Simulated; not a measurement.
**Data sheet: ZrO$_{2}$ (DFT)**

ZrO₂:
```
CELL_PARAMETERS angstrom
      3.58448     0.00000     0.00000
      0.00000     3.58448     0.00000
      0.00000     0.00000     5.17724
ATOMIC_POSITIONS crystal
  Zr 0.00000 0.00000 0.00000
  Zr 0.50000 0.50000 0.50000
  O  0.00000 0.50000 0.20147
  O  0.00000 0.50000 0.70147
  O  0.50000 0.00000 0.29853
  O  0.50000 0.00000 0.79853
```

Space group P4_2/nmc (No. 137); conventional cell a = b = 3.584 Å, c = 5.177 Å, α = β = γ = 90.00°.

Method: PBEsol in a plane-wave PAW code. The cell and atoms are relaxed at this level. Other levels are named where they apply.

**Cell and energy**

- Volume per atom: 11.09 Å³
- Density: 6.15 g/cm³
- Formation energy from the elements (no fitted shifts): -3.45 eV/atom

**Electronic structure**

Band gap: 4.00 eV (indirect)
Valence-band maximum: on the M–Γ line, 57 % of the way from M
Conduction-band minimum: at Γ
Smallest direct gap on the standard path: 4.12 eV
Electron effective mass: 0.57, 0.57, 2.1 mₑ (principal values)
Electron effective mass with spin–orbit coupling: 0.57, 0.57, 2.1 mₑ (principal values)
Hole effective mass: 0.69, 2.3, 14 mₑ (principal values)
Hole effective mass with spin–orbit coupling: 0.69, 2.3, 10 mₑ (principal values)
HSE06 gap on the PBEsol cell: 5.73 eV
Gap with spin–orbit coupling: 4.00 eV

**Mechanics**

Bulk modulus (Birch–Murnaghan fit): 181 GPa
Pressure derivative B′: 5.9
Elastic constants (relaxed ions, GPa): C11 = 371, C12 = 224, C13 = 64.8, C33 = 307, C44 = 31.6, C66 = 169
Mechanical stability: stable (all eigenvalues of C positive)
Hill bulk and shear moduli: 189 and 74.3 GPa
Young's modulus: 197 GPa
Poisson's ratio: 0.33
Debye temperature from the elastic constants: 520 K

**Dielectric response**

* **Electronic dielectric constant ε∞ (DFPT)**: 5.79 (xx = yy), 5.18 (zz)
* **Born charges (a third of the trace)**: Zr +5.50, O -2.75 e

Measured values beside these (the calculation is for a static lattice, so differences also hold thermal and zero-point effects unless the basis says static lattice):

| quantity | measured | PBEsol | basis and source |
|---|---|---|---|
| ε∞ | 4.90 | 5.59 | temperature not stated; as given in Matteo Gerosa, Carlo Enrico Bottani, Lucia Caramella et al., Physical Review B (2015), arXiv:1508.02174 |

This is a known high-temperature phase of the composition, computed here at zero pressure and temperature. Symmetry was held in the PBEsol relaxation; whether a distortion lowers the energy is not shown. The run is not spin-polarised. The references are the lowest solids computed at this level, not always the standard phases (solids in place of the gases). Spin–orbit coupling is left out wherever it is not named.

Potentials: the later of the program's two PAW sets.
